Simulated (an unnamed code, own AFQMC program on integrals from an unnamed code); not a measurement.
# CHB (singlet): AFQMC on the coupled-cluster ladder at distance B1–C2 = 1.646 Å, 6-31G

Aim: compute CHB (singlet) with auxiliary-field quantum Monte Carlo on the same integrals as coupled cluster, and set the energies side by side.

Program: unnamed code, Gaussian basis, and an in-house AFQMC program on its integrals; all values are calculated. Level of theory: 6-31G, frozen cores. These are calculated values, not measurements.

The runs, in order: Full CI; PBE (unrestricted); r2SCAN (unrestricted); PBE0 (unrestricted); B3LYP (unrestricted); CCSD(T) on RHF; wB97M-V (unrestricted); B2PLYP (unrestricted); Full CI; CCSDT(Q) on RHF; CCSDTQ on RHF; Phaseless AFQMC, CISD trial on RHF; Free-projection AFQMC, single-determinant trial on RHF; UHF; CCSD(T) on UHF; Full CI in the symmetry of the determinant; CCSDT(Q) on UHF; CCSDTQ on UHF; Phaseless AFQMC, CISD trial on UHF; Free-projection AFQMC, single-determinant trial on UHF; Phaseless AFQMC, CISD trial on UHF.

5 further runs of the same task are left out: 5 that didn't finish.

## (1) The system

The geometry derives from a PBE0/def2-TZVP stationary point (not a proven minimum). One bond is set to the value named and the two fragments are kept rigid.

3 atoms, charge 0, spin multiplicity 1.

Atoms are counted from 1 here; the program's logs count them from 0.

Bond lengths: B1–C2 1.646 Å, C2–H3 1.083 Å. Angles: B1–C2–H3 134.1°.

## (2) Full CI

Input file in.yaml:

```yaml
crystal:
  periodic: [false, false, false]
  atoms:
    - {symbol: B, position_ang: [0.000000, 0.105758, 0.925701]}
    - {symbol: C, position_ang: [0.000000, -0.138683, -0.702047]}
    - {symbol: H, position_ang: [0.000000, 0.518223, -1.563264]}
basis:
  gaussian: {orbitals: 6-31G}
correlation: {method: fci, electrons: outside_noble_gas}
```

Started as:

```bash
> dft run in.yaml --threads 1 --pin off --events-out ev --progress --plain --max-ram 24576MiB --backend cuda --devices 0, --max-vram 18GiB
```

What it wrote:

```text
Functional definition: HF
  name "HF"
  cite "Fock, Z. Phys. 61, 126 (1930) doi:10.1007/BF01340294"
  parent pbe
  exchange = exact_x
  correlation = 0
457 factors; integrals over basis functions are off by at most 9.8e-8 eV
mean field evaluation 1: about -1707.0368 eV, gradient 2.1e1 eV
mean field evaluation 2: about -1707.0376 eV, gradient 2.1e1 eV
mean field evaluation 4: about -1709.1587 eV, gradient 3.3e0 eV
mean field evaluation 8: about -1709.4687 eV, gradient 2.9e-1 eV
mean field evaluation 16: about -1709.8765 eV, gradient 2.0e0 eV
mean field evaluation 32: about -1709.6674 eV, gradient 2.6e0 eV
mean field -1709.90967784 eV, -62.8380216421 hartree, gradient 1.9e-6 eV, S^2 0.000000; 6 other end points of the search recorded, 0 dependent functions left out; unrestricted orbitals would lower it
mean field evaluation 64: about -1711.4020 eV, gradient 6.5e-2 eV
determinant -1709.90967784 eV, -62.8380216421 hartree, with singles and doubles -1713.56553820 eV, -62.9723720325 hartree
determinant -1709.47084097 eV, -62.8218946846 hartree, with singles and doubles -1714.40865505 eV, -63.0033560050 hartree
unrestricted determinant -1711.40219123 eV, -62.8928704975 hartree, S^2 1.3234
2 core orbitals not correlated: weight in the atoms' cores, before any rotation towards them, 1.000 or more for the frozen orbitals, at most 0.000 for the correlated occupied ones
reference -1709.90967784 eV, -62.8380216421 hartree; 4, 4 occupied and 14, 14 virtual orbitals, 457 factors
state -1714.99531031 eV, -63.0249151883 hartree
2 core orbitals not correlated: weight in the atoms' cores, before any rotation towards them, 1.000 or more for the frozen orbitals, at most 0.000 for the correlated occupied ones
state -1714.99652841 eV, -63.0249599528 hartree
Total energy: -1714.99652841 eV, -63.0249599528 hartree
```

It took 17 s on 1 × NVIDIA H100 80GB HBM3 with 1 thread of AMD EPYC 7R13 (Zen 3), shared host; peak host memory 1.6 GiB.

From the report: 4,682,448 determinants, symmetry A'.

## (3) PBE (unrestricted)

Edit in.yaml of step 2 so:

```diff
@@ -8,2 +8,4 @@
   gaussian: {orbitals: 6-31G}
-correlation: {method: fci, electrons: outside_noble_gas}
+magnetization: {spin_polarized: true, initial_magnetization: 0}
+hamiltonian: {xc: {name: PBE}}
+output: {orbitals: {seedname: orbitals}}
```

Started as:

```bash
> dft run in.yaml --threads 1 --pin off --events-out ev --progress --plain --max-ram 8192MiB --backend cpu
```

What it wrote, shortened:

```text
Functional definition: PBE
  name "PBE"
  cite "Perdew, Burke & Ernzerhof, Phys. Rev. Lett. 77, 3865 (1996) doi:10.1103/PhysRevLett.77.3865"
  parent pbe
[...]
285 factors; integrals over basis functions are off by at most 2.7e-4 eV
[...]
mean field -1719.43017480 eV, -63.1878934522 hartree, gradient 1.3e-6 eV, S^2 1.011646; 14 other end points of the search recorded, 0 dependent functions left out
reference -1719.43019764 eV, -63.1878942917 hartree; 6, 6 occupied and 14, 14 virtual orbitals, 285 factors
Total energy: -1719.43019764 eV, -63.1878942917 hartree
```

Wall time 1.9 s (1 thread of AMD EPYC 7R13 (Zen 3), shared host); peak memory 1.6 GiB.

From the report: ⟨S²⟩ of the determinant 1.012 (pure singlet: 0.00). The determinant is far from a pure spin state, so its energy mixes those of several spin states (harmless only where they are near-degenerate, as at dissociation).

## (4) r2SCAN (unrestricted)

Edit in.yaml of step 3 so:

```diff
@@ -9,3 +9,2 @@
 magnetization: {spin_polarized: true, initial_magnetization: 0}
-hamiltonian: {xc: {name: PBE}}
-output: {orbitals: {seedname: orbitals}}
+hamiltonian: {xc: {name: r2SCAN}}
```

Launched as before.

What it wrote, shortened:

```text
Functional definition: r2SCAN
  name "r2SCAN"
  cite "Furness, Kaplan, Ning, Perdew & Sun, J. Phys. Chem. Lett. 11, 8208 (2020) doi:10.1021/acs.jpclett.0c02405"
  cite "Furness, Kaplan, Ning, Perdew & Sun, J. Phys. Chem. Lett. 11, 9248 (2020) doi:10.1021/acs.jpclett.0c03077"
  parent r2scan
[...]
285 factors; integrals over basis functions are off by at most 2.7e-4 eV
[...]
mean field -1720.88430979 eV, -63.2413319276 hartree, gradient 6.0e-6 eV, S^2 1.048638; 12 other end points of the search recorded, 0 dependent functions left out
reference -1720.88431561 eV, -63.2413321415 hartree; 6, 6 occupied and 14, 14 virtual orbitals, 285 factors
Total energy: -1720.88431561 eV, -63.2413321415 hartree
```

It took 3.5 s on 1 thread of AMD EPYC 7R13 (Zen 3), shared host; peak memory 1.6 GiB.

From the report: ⟨S²⟩ of the determinant 1.049 (pure singlet: 0.00). The determinant is far from a pure spin state, so its energy mixes those of several spin states (harmless only where they are near-degenerate, as at dissociation).

## (5) PBE0 (unrestricted)

Edit in.yaml of step 4 so:

```diff
@@ -9,2 +9,3 @@
 magnetization: {spin_polarized: true, initial_magnetization: 0}
-hamiltonian: {xc: {name: r2SCAN}}
+hamiltonian: {xc: {name: PBE0}}
+output: {orbitals: {seedname: orbitals}}
```

The command is unchanged.

What it wrote, shortened:

```text
Functional definition: PBE0
  name "PBE0"
  cite "Adamo & Barone, J. Chem. Phys. 110, 6158 (1999) doi:10.1063/1.478522"
  cite "Perdew, Burke & Ernzerhof, Phys. Rev. Lett. 77, 3865 (1996) doi:10.1103/PhysRevLett.77.3865"
  parent pbe
[...]
285 factors; integrals over basis functions are off by at most 2.7e-4 eV
[...]
mean field -1719.50049764 eV, -63.1904777690 hartree, gradient 4.0e-6 eV, S^2 1.064234; 7 other end points of the search recorded, 0 dependent functions left out
reference -1719.50051481 eV, -63.1904783998 hartree; 6, 6 occupied and 14, 14 virtual orbitals, 285 factors
Total energy: -1719.50051481 eV, -63.1904783998 hartree
```

Wall time 1.1 s (1 thread of AMD EPYC 7R13 (Zen 3), shared host); peak memory 1.6 GiB.

From the report: ⟨S²⟩ of the determinant 1.064 (pure singlet: 0.00). The determinant is far from a pure spin state, so its energy mixes those of several spin states (harmless only where they are near-degenerate, as at dissociation).

## (6) B3LYP (unrestricted)

Edit in.yaml of step 5 so:

```diff
@@ -9,3 +9,2 @@
 magnetization: {spin_polarized: true, initial_magnetization: 0}
-hamiltonian: {xc: {name: PBE0}}
-output: {orbitals: {seedname: orbitals}}
+hamiltonian: {xc: {name: B3LYP}}
```

Same command.

What it wrote, shortened:

```text
Functional definition: B3LYP
  name "B3LYP"
  cite "Stephens, Devlin, Chabalowski & Frisch, J. Phys. Chem. 98, 11623 (1994) doi:10.1021/j100096a001"
  cite "Becke, Phys. Rev. A 38, 3098 (1988) doi:10.1103/PhysRevA.38.3098"
  cite "Lee, Yang & Parr, Phys. Rev. B 37, 785 (1988) doi:10.1103/PhysRevB.37.785"
  cite "Vosko, Wilk & Nusair, Can. J. Phys. 58, 1200 (1980) doi:10.1139/p80-159"
[...]
285 factors; integrals over basis functions are off by at most 2.7e-4 eV
[...]
mean field -1722.08389363 eV, -63.2854158207 hartree, gradient 4.8e-6 eV, S^2 1.042847; 8 other end points of the search recorded, 0 dependent functions left out
reference -1722.08406678 eV, -63.2854221836 hartree; 6, 6 occupied and 14, 14 virtual orbitals, 285 factors
Total energy: -1722.08406678 eV, -63.2854221836 hartree
```

Wall time 1.2 s (1 thread of AMD EPYC 7R13 (Zen 3), shared host); peak memory 1.6 GiB.

From the report: ⟨S²⟩ of the determinant 1.043 (pure singlet: 0.00). The determinant is far from a pure spin state, so its energy mixes those of several spin states (harmless only where they are near-degenerate, as at dissociation).

## (7) CCSD(T) on RHF

Edit in.yaml of step 6 so:

```diff
@@ -8,3 +8,3 @@
   gaussian: {orbitals: 6-31G}
-magnetization: {spin_polarized: true, initial_magnetization: 0}
-hamiltonian: {xc: {name: B3LYP}}
+magnetization: {spin_polarized: false}
+correlation: {method: ccsd_t, electrons: outside_noble_gas, hamiltonian_folder: ham}
```

Started as:

```bash
> dft run in.yaml --threads 1 --pin off --events-out ev --progress --plain --max-ram 24576MiB --backend cuda --devices 0, --max-vram 18GiB
```

What it wrote, shortened:

```text
Functional definition: HF
  name "HF"
  cite "Fock, Z. Phys. 61, 126 (1930) doi:10.1007/BF01340294"
  parent pbe
[...]
285 factors; integrals over basis functions are off by at most 2.7e-4 eV
[...]
mean field -1709.90968734 eV, -62.8380219915 hartree, gradient 1.9e-6 eV, S^2 0.000000; 7 other end points of the search recorded, 0 dependent functions left out; unrestricted orbitals would lower it
determinant -1709.90968734 eV, -62.8380219915 hartree, with singles and doubles -1713.56553115 eV, -62.9723717734 hartree
determinant -1709.47083812 eV, -62.8218945800 hartree, with singles and doubles -1714.40862672 eV, -63.0033549641 hartree
[...]
unrestricted determinant -1711.64969629 eV, -62.9019661409 hartree, S^2 1.6594
2 core orbitals not correlated: weight in the atoms' cores, before any rotation towards them, 1.000 or more for the frozen orbitals, at most 0.000 for the correlated occupied ones
reference -1709.47083812 eV, -62.8218945800 hartree; 4, 4 occupied and 14, 14 virtual orbitals, 285 factors
second order -3.32284351 eV of doubles, -0.00000000 eV of singles
cycle   1  -4.95002657 eV  change   -1.2e-2 eV  update   1.6e-2
[...]
cycle  16  -4.96834525 eV  change    3.3e-6 eV  update   2.1e-6
perturbative correction -0.59083299 eV, -0.0217127119 hartree
Total energy: -1715.03001636 eV, -63.0261906122 hartree
```

It took 12 s on 1 × NVIDIA H100 80GB HBM3 with 1 thread of AMD EPYC 7R13 (Zen 3), shared host; peak host memory 1.6 GiB.

From the report: correlation -5.5592 eV; T1 0.159; largest double amplitude 0.28.

This run also writes the integrals to the folder ham.

## (8) wB97M-V (unrestricted)

Edit in.yaml of step 7 so:

```diff
@@ -8,3 +8,4 @@
   gaussian: {orbitals: 6-31G}
-magnetization: {spin_polarized: false}
-correlation: {method: ccsd_t, electrons: outside_noble_gas, hamiltonian_folder: ham}
+magnetization: {spin_polarized: true, initial_magnetization: 0}
+hamiltonian: {xc: {name: wB97M-V}}
+output: {orbitals: {seedname: orbitals}}
```

Started as:

```bash
> dft run in.yaml --threads 1 --pin off --events-out ev --progress --plain --max-ram 8192MiB --backend cpu
```

What it wrote, shortened:

```text
Functional definition: wB97M-V
  name "wB97M-V"
  cite "Mardirossian & Head-Gordon, J. Chem. Phys. 144, 214110 (2016) doi:10.1063/1.4952647"
  cite "Becke, J. Chem. Phys. 107, 8554 (1997) doi:10.1063/1.475007"
  cite "Vydrov & Van Voorhis, J. Chem. Phys. 133, 244103 (2010) doi:10.1063/1.3521275"
  # Of w^i u^j: cxij and so on, Table III.
[...]
  gx(w, u) = 1 - cx + cx01*u + cx10*w
  gss(w, u) = css00 + css04*u^4 + css10*w + css20*w^2 + css43*w^4*u^3
  gos(w, u) = cos00 + cos10*w + (cos20 + cos21*u)*w^2 + (cos60 + cos61*u)*w^6
[...]
      + integral(e_c_pw_mod_opposite_spin*gos(b97_w_opposite, b97_u_opposite)) + vv10(b, c)
285 factors; integrals over basis functions are off by at most 2.7e-4 eV
91 factors; integrals over basis functions are off by at most 8.1e-6 eV
[...]
mean field -1720.79802132 eV, -63.2381608847 hartree, gradient 5.8e-6 eV, S^2 1.026315; 9 other end points of the search recorded, 0 dependent functions left out
reference -1720.79804382 eV, -63.2381617116 hartree; 6, 6 occupied and 14, 14 virtual orbitals, 285 factors
Total energy: -1720.79804382 eV, -63.2381617116 hartree
```

It took 5.5 s on 1 thread of AMD EPYC 7R13 (Zen 3), shared host; peak memory 1.6 GiB.

From the report: ⟨S²⟩ of the determinant 1.026 (pure singlet: 0.00). The determinant is far from a pure spin state, so its energy mixes those of several spin states (harmless only where they are near-degenerate, as at dissociation).

## (9) B2PLYP (unrestricted)

Edit in.yaml of step 8 so:

```diff
@@ -9,3 +9,3 @@
 magnetization: {spin_polarized: true, initial_magnetization: 0}
-hamiltonian: {xc: {name: wB97M-V}}
-output: {orbitals: {seedname: orbitals}}
+hamiltonian: {xc: {name: B2PLYP}}
+correlation: {electrons: outside_noble_gas}
```

The command is unchanged.

What it wrote, shortened:

```text
Functional definition: B2PLYP
  name "B2PLYP"
  cite "Grimme, J. Chem. Phys. 124, 034108 (2006) doi:10.1063/1.2148954"
  cite "Becke, Phys. Rev. A 38, 3098 (1988) doi:10.1103/PhysRevA.38.3098"
  cite "Lee, Yang & Parr, Phys. Rev. B 37, 785 (1988) doi:10.1103/PhysRevB.37.785"
[...]
285 factors; integrals over basis functions are off by at most 2.7e-4 eV
[...]
mean field -1718.34672644 eV, -63.1480774594 hartree, gradient 3.3e-8 eV, S^2 1.176536; 15 other end points of the search recorded, 0 dependent functions left out
2 core orbitals not correlated: weight in the atoms' cores, before any rotation towards them, 1.000 or more for the frozen orbitals, at most 0.000 for the correlated occupied ones
reference -1718.34683652 eV, -63.1480815048 hartree; 4, 4 occupied and 14, 14 virtual orbitals, 285 factors
second order -3.36456253 eV of doubles, -0.00000000 eV of singles
Total energy: -1719.25526840 eV, -63.1814657607 hartree
```

It took 2.5 s on 1 thread of AMD EPYC 7R13 (Zen 3), shared host; peak memory 1.6 GiB.

From the report: ⟨S²⟩ of the determinant 1.177 (pure singlet: 0.00). The determinant is far from a pure spin state, so its energy mixes those of several spin states (harmless only where they are near-degenerate, as at dissociation).

## (10) Full CI

Input file in.yaml:

```yaml
hamiltonian:
  integrals:
    folder: ../ham
correlation: {method: fci}
```

Started as:

```bash
> dft run in.yaml --threads 1 --pin off --events-out ev --progress --plain --max-ram 24576MiB --backend cuda --devices 0, --max-vram 18GiB
```

What it wrote:

```text
Functional definition: HF
  name "HF"
  cite "Fock, Z. Phys. 61, 126 (1930) doi:10.1007/BF01340294"
  parent pbe
  exchange = exact_x
  correlation = 0
reference -1709.47083812 eV, -62.8218945800 hartree; 4, 4 occupied and 14, 14 virtual orbitals, 285 factors
state -1714.99650819 eV, -63.0249592095 hartree
Total energy: -1714.99650819 eV, -63.0249592095 hartree
```

It took 12 s on 1 × NVIDIA H100 80GB HBM3 with 1 thread of AMD EPYC 7R13 (Zen 3), shared host; peak host memory 1.6 GiB.

From the report: 4,682,448 determinants.

## (11) CCSDT(Q) on RHF

Input file in.yaml:

```yaml
crystal:
  periodic: [false, false, false]
  atoms:
    - {symbol: B, position_ang: [0.000000, 0.105758, 0.925701]}
    - {symbol: C, position_ang: [0.000000, -0.138683, -0.702047]}
    - {symbol: H, position_ang: [0.000000, 0.518223, -1.563264]}
basis:
  gaussian: {orbitals: 6-31G}
magnetization: {spin_polarized: false}
correlation: {method: ccsdt_q, electrons: outside_noble_gas}
```

The command is unchanged.

What it wrote, shortened:

```text
Functional definition: HF
  name "HF"
  cite "Fock, Z. Phys. 61, 126 (1930) doi:10.1007/BF01340294"
  parent pbe
[...]
457 factors; integrals over basis functions are off by at most 9.8e-8 eV
[...]
mean field -1709.90967784 eV, -62.8380216421 hartree, gradient 1.9e-6 eV, S^2 0.000000; 7 other end points of the search recorded, 0 dependent functions left out; unrestricted orbitals would lower it
[...]
determinant -1709.90967784 eV, -62.8380216421 hartree, with singles and doubles -1713.56553820 eV, -62.9723720325 hartree
determinant -1709.47084097 eV, -62.8218946846 hartree, with singles and doubles -1714.40865505 eV, -63.0033560050 hartree
[...]
unrestricted determinant -1711.64971907 eV, -62.9019669780 hartree, S^2 1.6593
2 core orbitals not correlated: weight in the atoms' cores, before any rotation towards them, 1.000 or more for the frozen orbitals, at most 0.000 for the correlated occupied ones
reference -1709.47084097 eV, -62.8218946846 hartree; 4, 4 occupied and 14, 14 virtual orbitals, 457 factors
second order -3.32289062 eV of doubles, -0.00000000 eV of singles
cycle   1  -3.78902928 eV  change   -4.7e-1 eV  update   1.5e-1
[...]
cycle  29  -5.47285788 eV  change   -3.7e-7 eV  update   4.7e-7
perturbative correction -0.14033779 eV, -0.0051573185 hartree
Total energy: -1715.08403664 eV, -63.0281758206 hartree
```

Wall time 8 s (1 × NVIDIA H100 80GB HBM3 with 1 thread of AMD EPYC 7R13 (Zen 3), shared host); peak host memory 1.6 GiB.

From the report: correlation -5.6132 eV; T1 0.179; largest double amplitude 0.48.

## (12) CCSDTQ on RHF

Edit in.yaml of step 11 so:

```diff
@@ -9,2 +9,2 @@
 magnetization: {spin_polarized: false}
-correlation: {method: ccsdt_q, electrons: outside_noble_gas}
+correlation: {method: ccsdtq, electrons: outside_noble_gas}
```

The command is unchanged.

What it wrote, shortened:

```text
Functional definition: HF
  name "HF"
  cite "Fock, Z. Phys. 61, 126 (1930) doi:10.1007/BF01340294"
  parent pbe
[...]
457 factors; integrals over basis functions are off by at most 9.8e-8 eV
[...]
mean field -1709.90967784 eV, -62.8380216421 hartree, gradient 1.9e-6 eV, S^2 0.000000; 7 other end points of the search recorded, 0 dependent functions left out; unrestricted orbitals would lower it
[...]
determinant -1709.90967784 eV, -62.8380216421 hartree, with singles and doubles -1713.56553820 eV, -62.9723720325 hartree
determinant -1709.47084097 eV, -62.8218946846 hartree, with singles and doubles -1714.40865505 eV, -63.0033560050 hartree
[...]
unrestricted determinant -1711.64971907 eV, -62.9019669780 hartree, S^2 1.6593
2 core orbitals not correlated: weight in the atoms' cores, before any rotation towards them, 1.000 or more for the frozen orbitals, at most 0.000 for the correlated occupied ones
reference -1709.47084097 eV, -62.8218946846 hartree; 4, 4 occupied and 14, 14 virtual orbitals, 457 factors
second order -3.32289062 eV of doubles, -0.00000000 eV of singles
cycle   1  -3.78902970 eV  change   -4.7e-1 eV  update   1.5e-1
[...]
cycle  33  -5.52055373 eV  change    5.0e-8 eV  update   4.0e-7
WARN: these amplitudes may be one of several solutions (largest doubles amplitude 0.51, level shift 0.00 eV)
Total energy: -1714.99139469 eV, -63.0247712921 hartree
```

Run time: 11 s. Hardware: 1 × NVIDIA H100 80GB HBM3 with 1 thread of AMD EPYC 7R13 (Zen 3), shared host; peak host memory 1.6 GiB.

From the report: correlation -5.5206 eV; T1 0.178; largest double amplitude 0.51. The report flags that the cluster equations may have other roots.

## (13) Phaseless AFQMC, CISD trial on RHF

It reads the integrals that the CCSD(T) run on this determinant wrote.

Started as:

```bash
> afqmc ham --method phaseless --trial cisd --walkers 4000 --populations 20 --least-time 60 --time-step 0.005 --steps-per-block 50 --equilibration-blocks 28 --max-blocks 4000 --target-error 0.00017 --factor-cut 1e-05 --seed 7174 --release-times 0.24,0.51,0.99,1.62,2.4 --release-step 0.03 --release-every 3 --taylor-order 6
```

What it wrote:

```text
orbitals 18  electrons 4 4  factors 113 of 285
reference energy -62.82189458 Eh
CCSD correlation -0.18258337 Eh in 18 cycles, weight of the determinant in the CISD state 0.5482
energy of the start -63.004482 Eh
 block  time / (1/Eh)  mean weight  energy / Eh
     1     0.250  0.9998  -63.003057
     2     0.500  0.9999  -63.004099
     3     0.750  1.0001  -63.005737
     4     1.000  1.0000  -63.006711
     5     1.250  1.0000  -63.008162
     6     1.500  0.9999  -63.009141
     7     1.750  0.9999  -63.010343
     8     2.000  0.9999  -63.011302
     9     2.250  0.9999  -63.012090
    10     2.500  1.0000  -63.012612
    19     4.750  1.0000  -63.016716
    28     7.000  1.0002  -63.017412
    37     9.250  0.9996  -63.018052
    46    11.500  0.9998  -63.019724
    55    13.750  1.0002  -63.015351
    64    16.000  1.0000  -63.014273
    73    18.250  1.0001  -63.016241
    82    20.500  1.0001  -63.016109
    91    22.750  1.0000  -63.015398
   100    25.000  1.0000  -63.015819
   109    27.250  1.0002  -63.015945
   118    29.500  0.9999  -63.016352
   127    31.750  0.9999  -63.014115
   136    34.000  1.0000  -63.015661
   145    36.250  1.0003  -63.017005
   154    38.500  1.0003  -63.018792
   163    40.750  0.9997  -63.017679
   172    43.000  0.9998  -63.018033
   181    45.250  1.0000  -63.016183
   190    47.500  1.0002  -63.013261
   199    49.750  1.0001  -63.015350
   208    52.000  1.0001  -63.016135
   217    54.250  0.9999  -63.015847
   226    56.500  0.9999  -63.018058
   235    58.750  1.0001  -63.016432
   244    61.000  1.0002  -63.017400
   253    63.250  0.9999  -63.016135
   262    65.500  1.0000  -63.015850
   271    67.750  1.0001  -63.015821
   280    70.000  0.9998  -63.015370
   289    72.250  1.0001  -63.016929
   298    74.500  1.0003  -63.017569
   307    76.750  1.0001  -63.014932
   316    79.000  1.0001  -63.015518
   325    81.250  1.0004  -63.017230
   334    83.500  1.0001  -63.018162
   343    85.750  1.0002  -63.016156
   352    88.000  0.9997  -63.013829
   361    90.250  0.9999  -63.018438
error from the spread of 20 populations
released: time / (1/Eh)  energy / Eh  error  mean overlap
  0.24  -63.017210  0.000145  1.0009
  0.51  -63.017895  0.000118  1.0014
  0.99  -63.018791  0.000185  1.0023
  1.62  -63.019540  0.000148  1.0041
  2.40  -63.020113  0.000146  1.0087
energy -63.016357 +/- 0.000169 Eh
```

Energy -1714.7624 ± 0.0046 eV. Caveats: constraint bias not in the error.

[end of part 1 of 2]
